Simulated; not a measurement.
# C3H4FN: single points with varied inputs, part 2 of 2

Gaussian basis; the settings change from run to run. The steps go on from the part before.

### Step 8. B2PLYP/STO-3G

Set apart from the defaults: finite nuclei.

Input file in.yaml:

```yaml
crystal:
  periodic: [false, false, false]
  atoms:
    - {symbol: C, position_ang: [-0.342349, 1.405457, -1.193901]}
    - {symbol: C, position_ang: [0.123579, 0.531980, -0.350076]}
    - {symbol: C, position_ang: [0.586188, -0.402055, 0.436020]}
    - {symbol: N, position_ang: [-0.053991, -1.541668, 0.888064]}
    - {symbol: F, position_ang: [1.857444, -0.361737, 0.868983]}
    - {symbol: H, position_ang: [-0.760054, 2.355034, -0.865465]}
    - {symbol: H, position_ang: [-0.328552, 1.229357, -2.268145]}
    - {symbol: H, position_ang: [0.017718, -1.664261, 1.890251]}
    - {symbol: H, position_ang: [-1.011585, -1.598307, 0.577169]}
basis:
  gaussian: {orbitals: STO-3G, nuclear_model: gaussian}
hamiltonian: {xc: {name: B2PLYP}}
```

Started as:

```
> dft run in.yaml --threads 2 --pin off --events-out ev --progress --plain --max-ram 4352MiB
```

Log:

```text
Functional definition: B2PLYP
  name "B2PLYP"
  cite "Grimme, J. Chem. Phys. 124, 034108 (2006) doi:10.1063/1.2148954"
  cite "Becke, Phys. Rev. A 38, 3098 (1988) doi:10.1103/PhysRevA.38.3098"
  cite "Lee, Yang & Parr, Phys. Rev. B 37, 785 (1988) doi:10.1103/PhysRevB.37.785"
  parameter a = 0.53
  parameter c = 0.27
  exchange = (1 - a)*b88_x + a*exact_x
  correlation = (1 - c)*lyp_c + c*(mp2_os + mp2_ss)
408 factors; integrals over basis functions are off by at most 3.3e-5 eV
mean field evaluation 1: about -7267.3164 eV, gradient 2.2e1 eV
mean field evaluation 2: about -7267.3528 eV, gradient 2.3e1 eV
mean field evaluation 4: about -7268.9881 eV, gradient 2.2e0 eV
mean field evaluation 8: about -7269.0051 eV, gradient 7.8e-2 eV
mean field evaluation 16: about -7269.0051 eV, gradient 5.0e-6 eV
mean field -7269.00508640 eV, -267.1310098167 hartree, gradient 5.0e-6 eV, S^2 0.000000; 0 other end points of the search recorded, 0 dependent functions left out
5 core orbitals not correlated: weight in the atoms' cores, before any rotation towards them, 1.000 or more for the frozen orbitals, at most 0.000 for the correlated occupied ones
reference -7269.00519972 eV, -267.1310139811 hartree; 14, 14 occupied and 10, 10 virtual orbitals, 408 factors
second order -8.52133152 eV of doubles, -0.00000000 eV of singles
Total energy: -7271.30595923 eV, -267.2155653336 hartree
```

Run time: 0.8 s. Hardware: 2 threads of Arm Neoverse V1, shared host.

### Step 9. r2SCANh/aug-cc-pVTZ

Options: multiplicity 3, restricted open-shell orbitals, a point charge of 2.00 e beside it, D4 dispersion, the search for lower states set to light.

in.yaml, as its differences from that of step 8:

```diff
@@ -13,3 +13,5 @@
 basis:
-  gaussian: {orbitals: STO-3G, nuclear_model: gaussian}
-hamiltonian: {xc: {name: B2PLYP}}
+  gaussian: {orbitals: aug-cc-pVTZ, point_charges: [{charge: 2.00, position_ang: [6.561, 0.192, -0.613]}]}
+magnetization: {spin_polarized: false, initial_magnetization: 2}
+hamiltonian: {xc: {name: r2SCANh}, dispersion: d4}
+scf: {lower_state_search: light}
```

Same command.

Log:

```text
Functional definition: r2SCANh
  name "r2SCANh"
  cite "Bursch, Neugebauer, Ehlert & Grimme, J. Chem. Phys. 156, 134105 (2022) doi:10.1063/5.0086040"
  cite "Furness, Kaplan, Ning, Perdew & Sun, J. Phys. Chem. Lett. 11, 8208 (2020) doi:10.1021/acs.jpclett.0c02405"
  cite "Furness, Kaplan, Ning, Perdew & Sun, J. Phys. Chem. Lett. 11, 9248 (2020) doi:10.1021/acs.jpclett.0c03077"
  parent r2scan
  parameter a = 0.1
  parameter k0 = 0.174
  parameter k1 = 0.065
  parameter a1 = 4.9479
  exchange = (1 - a)*r2scan_x(k0 = k0, k1 = k1, a1 = a1) + a*exact_x
  correlation = r2scan_c
1258 factors; their error is unknown
mean field evaluation 1: about -7366.0349 eV, gradient 6.8e1 eV
mean field evaluation 2: about -7338.9497 eV, gradient 9.7e1 eV
mean field evaluation 4: about -7376.9652 eV, gradient 1.1e1 eV
mean field evaluation 8: about -7377.3031 eV, gradient 1.6e0 eV
mean field evaluation 16: about -7377.2747 eV, gradient 1.2e-1 eV
mean field evaluation 32: about -7169.7734 eV, gradient 2.3e2 eV
mean field evaluation 64: about -7362.6922 eV, gradient 3.6e1 eV
a density is far from that of the atoms, so the factors are made again for it
2023 factors; integrals over basis functions are off by at most 1.1e-3 eV
mean field -7377.27366889 eV, -271.1098068361 hartree, gradient 3.8e-5 eV, S^2 2.000000; 0 other end points of the search recorded, 0 dependent functions left out
reference -7377.27376061 eV, -271.1098102068 hartree; 20, 18 occupied and 302, 304 virtual orbitals, 2023 factors
Total energy: -7377.31100657 eV, -271.1111789705 hartree
```

Wall time 1.7 min (2 threads of Arm Neoverse V1, shared host); peak memory 1.8 GiB.

### Step 10. B97/STO-3G

Options: coordinates scaled by 1.25, the search for lower states set to full.

Input file in.yaml:

```yaml
crystal:
  periodic: [false, false, false]
  atoms:
    - {symbol: C, position_ang: [-0.427936, 1.756822, -1.492376]}
    - {symbol: C, position_ang: [0.154473, 0.664975, -0.437595]}
    - {symbol: C, position_ang: [0.732735, -0.502569, 0.545026]}
    - {symbol: N, position_ang: [-0.067488, -1.927085, 1.110080]}
    - {symbol: F, position_ang: [2.321805, -0.452171, 1.086228]}
    - {symbol: H, position_ang: [-0.950068, 2.943793, -1.081832]}
    - {symbol: H, position_ang: [-0.410691, 1.536696, -2.835181]}
    - {symbol: H, position_ang: [0.022148, -2.080326, 2.362814]}
    - {symbol: H, position_ang: [-1.264481, -1.997884, 0.721461]}
basis:
  gaussian: {orbitals: STO-3G}
hamiltonian: {xc: {name: B97}}
scf: {lower_state_search: full}
output: {forces: true}
```

Same command.

Log:

```text
Functional definition: B97
  name "B97"
  cite "Becke, J. Chem. Phys. 107, 8554 (1997) doi:10.1063/1.475007"
  parameter cx = 0.1943
  parameter cx0 = 0.8094
  parameter cx1 = 0.5073
  parameter cx2 = 0.7481
  parameter css0 = 0.1737
  parameter css1 = 2.3487
  parameter css2 = -2.4868
  parameter cos0 = 0.9454
  parameter cos1 = 0.7471
  parameter cos2 = -4.5961
  exchange = spin_sum(e_x_unif_s*poly(b97_u_x, cx0, cx1, cx2)) + cx*exact_x
  correlation = spin_sum(e_c_pw_same_spin*poly(b97_u_same, css0, css1, css2))
      + integral(e_c_pw_opposite_spin*poly(b97_u_opposite, cos0, cos1, cos2))
399 factors; integrals over basis functions are off by at most 3.5e-5 eV
mean field evaluation 1: about -7269.5875 eV, gradient 2.3e1 eV
mean field evaluation 2: about -7269.3675 eV, gradient 2.3e1 eV
mean field evaluation 4: about -7270.6260 eV, gradient 1.2e1 eV
mean field evaluation 8: about -7271.0880 eV, gradient 1.1e-1 eV
mean field evaluation 16: about -7271.0874 eV, gradient 2.9e-5 eV
mean field -7271.08738453 eV, -267.2075328614 hartree, gradient 2.9e-5 eV, S^2 0.000000; 0 other end points of the search recorded, 0 dependent functions left out
the calculation of the forces begins
reference -7271.08739931 eV, -267.2075334045 hartree; 19, 19 occupied and 10, 10 virtual orbitals, 399 factors
Total energy: -7271.08739931 eV, -267.2075334045 hartree
Atom 0 at    -0.427936     1.756822    -1.492376 Å, force     1.512994    -2.864274     2.418415 eV/Å
Atom 1 at     0.154473     0.664975    -0.437595 Å, force    -0.243427     0.031747    -0.319342 eV/Å
Atom 2 at     0.732735    -0.502569     0.545026 Å, force     0.302743     3.190268    -1.487797 eV/Å
Atom 3 at    -0.067488    -1.927085     1.110080 Å, force    -0.526767     1.102920     0.376583 eV/Å
Atom 4 at     2.321805    -0.452171     1.086228 Å, force    -6.786629    -0.205563    -2.338191 eV/Å
Atom 5 at    -0.950068     2.943793    -1.081832 Å, force     2.160454    -4.871146    -1.426807 eV/Å
Atom 6 at    -0.410691     1.536696    -2.835181 Å, force     0.014004     0.736159     5.412235 eV/Å
Atom 7 at     0.022148    -2.080326     2.362814 Å, force    -0.966380     1.603217    -4.794809 eV/Å
Atom 8 at    -1.264481    -1.997884     0.721461 Å, force     4.533009     1.276673     2.159712 eV/Å
Dipole moment:    -0.377924     0.066299     0.101942 e Å
```

It took 1.7 s on 2 threads of Arm Neoverse V1, shared host.

Largest force 7.181 eV/Å, dipole 1.91 D.

### Step 11. All runs side by side

```
              level  charge  multiplicity               geometry  functions  energy (eV)     time
  PBEsol/def2-mTZVP      -1             2                 shaken        107    -7345.854      7 s
 B2PLYP/aug-pcseg-2       0             1                relaxed        322    -7378.438     63 s
     B2PLYP/cc-pVTZ       0             1                relaxed        206    -7378.266     16 s
  wB97M-V/def2-TZVP       0             1                 shaken        179    -7380.915     11 s
   r2SCANh/def2-SVP       0             1                relaxed         90    -7375.107    4.9 s
 wB97X/ANO-RCC-VTZP       0             1                relaxed        206    -7386.772     15 s
      B2PLYP/STO-3G       0             1                relaxed         29    -7271.306    0.8 s
r2SCANh/aug-cc-pVTZ       0             3  relaxed, point charge        322    -7377.311  1.7 min
         B97/STO-3G       0             1                 scaled         29    -7271.087    1.7 s
```

### Step 12. Results

What follows sums up all 2 parts.

| quantity | value |
| --- | --- |
| runs | 9 |
| quickest | B2PLYP/STO-3G, 0.8 s |
| slowest | r2SCANh/aug-cc-pVTZ, 1.7 min |
| spread of total energies, same state and geometry | 115.5 eV |
| dipole, same state and geometry | 2.28 to 2.40 D |

In words: Run time spans a factor of 129, from B2PLYP/STO-3G to r2SCANh/aug-cc-pVTZ. The jobs differ in tasks and options as well as level. Total energies at one charge and spin differ by 115 eV between levels, so only differences within one level mean anything. At that geometry and state the dipole changes by 5 % between the lowest and highest value.
